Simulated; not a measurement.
We consider spinel ZnGa2O4, described by PBE-D4 (plane waves, PAW).

Settings: plane-wave cutoff 500 eV, 6×6×6 k mesh, gaussian smearing 0.02 eV, scalar-relativistic PAW data made under PBE.

Computed at the level's own relaxed cell.

Task: Estimate the volume per atom, lattice constant a and band gap that the calculation returns.

Result: 
- volume per atom = 10.50 Å³/atom
- lattice constant a = 8.378 Å
- band gap = 2.51 eV (on the SCF k mesh)

Measured, for comparison: equilibrium volume per atom 10.34 Å³/atom, lattice constant a 8.336 Å (temperature not stated, not corrected to a static lattice; as tabulated in Errandonea et al. (2009), arXiv:1005.0264). Computed (rounded) less measured: equilibrium volume per atom +1.5 %, lattice constant a +0.5 %.

Spin–orbit coupling is not included.

The computed numbers hold no vibrational or temperature effects.
